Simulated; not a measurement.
# CP (doublet): one geometry, many settings at distance C1–P2 = 2.796 Å

Aim: run CP (doublet) at one geometry under a spread of methods and options, and see what each costs and gives.

Program: an electronic-structure code, Gaussian basis. Level of theory: the settings change from run to run. These are calculated values, not measurements.

26 further runs of the same task are left out: 10 for a known fault of the program, 13 that didn't finish, 3 set aside as unsound or not needed.

**1. What is computed**

The geometry derives from a PBE0/def2-TZVP stationary point (not a proven minimum). One bond is set to the value named and the two fragments are kept rigid.

2 atoms, charge 0, spin multiplicity 2.

Atoms are counted from 1 here; the program's logs count them from 0.

No contacts short enough for the rule that draws bonds.

**2. MP2 on UHF/6-31G**

File in.yaml:

```yaml
crystal:
  periodic: [false, false, false]
  atoms:
    - {symbol: C, position_ang: [0.000000, 0.000000, 0.000000]}
    - {symbol: P, position_ang: [0.000000, 0.000000, 2.796000]}
basis:
  gaussian: {orbitals: 6-31G}
magnetization: {spin_polarized: true, initial_magnetization: 1}
correlation: {method: mp2, electrons: outside_noble_gas}
accuracy: high
```

The run is started by

```bash
> dft run in.yaml --threads 1 --pin off --events-out ev --progress --plain --max-ram 2393MiB
```

Standard output:

```text
Functional definition: HF
  name "HF"
  cite "Fock, Z. Phys. 61, 126 (1930) doi:10.1007/BF01340294"
  parent pbe
  exchange = exact_x
  correlation = 0
444 factors; integrals over basis functions are off by at most 3.4e-9 eV
mean field evaluation 1: about -10282.3641 eV, gradient 2.5e1 eV
mean field evaluation 2: about -10282.3900 eV, gradient 2.5e1 eV
mean field evaluation 4: about -10289.2012 eV, gradient 1.0e1 eV
mean field evaluation 8: about -10291.7033 eV, gradient 1.5e0 eV
mean field evaluation 16: about -10294.8028 eV, gradient 6.8e0 eV
mean field evaluation 32: about -10295.7039 eV, gradient 4.9e-1 eV
mean field evaluation 64: about -10295.8117 eV, gradient 1.3e-1 eV
mean field evaluation 96: about -10295.8150 eV, gradient 3.5e-2 eV
mean field evaluation 128: about -10291.8769 eV, gradient 1.1e1 eV
mean field evaluation 160: about -10293.0259 eV, gradient 1.6e0 eV
mean field evaluation 192: about -10282.3640 eV, gradient 2.5e1 eV
mean field evaluation 224: about -10291.6657 eV, gradient 4.2e-7 eV
mean field evaluation 256: about -10294.0175 eV, gradient 3.5e-1 eV
mean field -10295.81520382 eV, -378.3642299864 hartree, gradient 4.0e-8 eV, S^2 2.590506; 15 other end points of the search recorded, 0 dependent functions left out
6 core orbitals not correlated: weight in the atoms' cores, before any rotation towards them, 1.000 or more for the frozen orbitals, at most 0.000 for the correlated occupied ones
reference -10295.81520382 eV, -378.3642299864 hartree; 5, 4 occupied and 11, 12 virtual orbitals, 444 factors
second order -1.07289341 eV of doubles, -0.00000000 eV of singles
Total energy: -10296.88809723 eV, -378.4036580919 hartree
```

It took 0.6 s on 1 thread of AMD EPYC 9B14, shared host.

From the report: ⟨S²⟩ of the determinant 2.591 (pure doublet: 0.75). The determinant is far from a pure spin state, so its energy mixes those of several spin states (harmless only where they are near-degenerate, as at dissociation).

**3. CCSD on UHF/cc-pVTZ**

File in.yaml:

```yaml
crystal:
  periodic: [false, false, false]
  atoms:
    - {symbol: C, position_ang: [0.000000, 0.000000, 0.000000]}
    - {symbol: P, position_ang: [0.000000, 0.000000, 2.796000]}
basis:
  gaussian: {orbitals: cc-pVTZ, point_charges: [{charge: 1.00, position_ang: [4.758, 0.499, 0.662]}]}
magnetization: {spin_polarized: true, initial_magnetization: 1}
correlation: {method: ccsd, electrons: outside_noble_gas}
output: {forces: true}
```

Same command.

Standard output, shortened:

```text
Functional definition: HF
  name "HF"
  cite "Fock, Z. Phys. 61, 126 (1930) doi:10.1007/BF01340294"
  parent pbe
[...]
366 factors; integrals over basis functions are off by at most 1.7e-3 eV
[...]
mean field -10297.01695510 eV, -378.4083935312 hartree, gradient 2.4e-6 eV, S^2 2.754644; 36 other end points of the search recorded, 0 dependent functions left out
determinant -10297.01695510 eV, -378.4083935312 hartree, with singles and doubles -10302.35833171 eV, -378.6046855012 hartree
determinant -10297.00136702 eV, -378.4078206796 hartree, with singles and doubles -10302.48494429 eV, -378.6093384275 hartree
determinant -10296.92367209 eV, -378.4049654437 hartree, with singles and doubles -10302.41214224 eV, -378.6066630015 hartree
determinant -10296.50645966 eV, -378.3896331697 hartree, with singles and doubles -10301.86733236 eV, -378.5866416078 hartree
[...]
determinant -10297.00136702 eV, -378.4078206796 hartree, with singles and doubles -10302.43887919 eV, -378.6076455663 hartree
determinant -10296.92367209 eV, -378.4049654437 hartree, with singles and doubles -10302.36328851 eV, -378.6048676600 hartree
6 core orbitals not correlated: weight in the atoms' cores, before any rotation towards them, 1.000 or more for the frozen orbitals, at most 0.000 for the correlated occupied ones
reference -10297.00136702 eV, -378.4078206796 hartree; 5, 4 occupied and 53, 54 virtual orbitals, 366 factors
second order -4.31142413 eV of doubles, -0.00000000 eV of singles
cycle   1  -5.43751177 eV  change    4.0e-7 eV  update   3.7e-6
[...]
cycle   4  -5.43750792 eV  change    1.1e-6 eV  update   9.6e-7
[...]
Total energy: -10302.43887493 eV, -378.6076454098 hartree
Atom 0 at     0.000000     0.000000     0.000000 Å, force     0.032292     0.003387     0.882293 eV/Å
Atom 1 at     0.000000     0.000000     2.796000 Å, force     0.012804     0.001343    -0.883542 eV/Å
Dipole moment:    -0.130200    -0.013655     0.049297 e Å
```

Wall time 22 s (1 thread of AMD EPYC 9B14, shared host).

From the report: ⟨S²⟩ of the determinant 2.590 (pure doublet: 0.75); correlation -5.4375 eV; T1 0.033; largest double amplitude 0.12. The determinant is far from a pure spin state, so its energy mixes those of several spin states (harmless only where they are near-degenerate, as at dissociation).

**4. NEVPT2(5,8)/6-31G**

File in.yaml:

```yaml
crystal:
  periodic: [false, false, false]
  atoms:
    - {symbol: C, position_ang: [0.000000, 0.000000, 0.000000]}
    - {symbol: P, position_ang: [0.000000, 0.000000, 2.796000]}
basis:
  gaussian: {orbitals: 6-31G, fitting: {mean_field: def2-universal-jkfit}}
magnetization: {spin_polarized: false, initial_magnetization: 1}
correlation: {method: sc_nevpt2, electrons: outside_noble_gas, active_space: {window: {electrons: 5, orbitals: 8}, states: [{multiplicity: 2, weights: [0.5, 1, 1]}, {multiplicity: 4, weights: [1]}], root: 0}}
accuracy: high
```

Launched as before.

Standard output, shortened:

```text
Functional definition: HF
  name "HF"
  cite "Fock, Z. Phys. 61, 126 (1930) doi:10.1007/BF01340294"
  parent pbe
[...]
203 factors; integrals over basis functions are off by at most 2.7e-3 eV
[...]
mean field -10291.94856899 eV, -378.2221337770 hartree, gradient 8.4e-8 eV, S^2 0.750000; 20 other end points of the search recorded, 0 dependent functions left out
reference -10291.94856899 eV, -378.2221337770 hartree; 11, 10 occupied and 11, 12 virtual orbitals, 203 factors
state -10296.12855136 eV, -378.3757452958 hartree
state -10296.12775707 eV, -378.3757161061 hartree
state -10295.80189281 eV, -378.3637408154 hartree
state -10296.12855136 eV, -378.3757452958 hartree; corrected -10297.11987462 eV, -378.4121757539 hartree
state -10296.12775707 eV, -378.3757161061 hartree; corrected -10297.11842967 eV, -378.4121226527 hartree
state -10295.80189281 eV, -378.3637408154 hartree; corrected -10296.78319372 eV, -378.3998029588 hartree
state -10295.90026241 eV, -378.3673558318 hartree
state -10295.90026241 eV, -378.3673558318 hartree; corrected -10296.88651966 eV, -378.4036001173 hartree
Total energy: -10297.11987462 eV, -378.4121757539 hartree
```

It took 31 s on 1 thread of AMD EPYC 9B14, shared host.

From the report: 776 determinants; active occupations (of the averaged states) 1.33, 1.05, 1.04, 0.67, 0.52, 0.39, 0.00, 0.00.

**5. The runs in one table**

Where basis and cores are those of an earlier FCI/6-31G run (-10297.7384 eV), and the state is the same kind, the miss against it is given.

```csv
level,correlated,functions,energy (eV),from FCI (meV),time
MP2 on UHF/6-31G,outside noble gas,22,-10296.8881,850.3,0.6 s
CCSD on UHF/cc-pVTZ (beside a point charge),outside noble gas,64,-10302.4389,,22 s
"NEVPT2(5,8)/6-31G (lowest root of an average)",outside noble gas,22,-10297.1199,,31 s
```

**6. Summary of results**

```
quantity                                                value
    runs                                                    3
quickest                              MP2 on UHF/6-31G, 0.6 s
 slowest  NEVPT2(5,8)/6-31G (lowest root of an average), 31 s
```

**Reading.** Total energies in different bases, with other cores or another treatment of relativity can't be set against each other. NEVPT2(5,8)/6-31G (lowest root of an average) took 52 times as long as MP2 on UHF/6-31G; the jobs differ in more than the method.
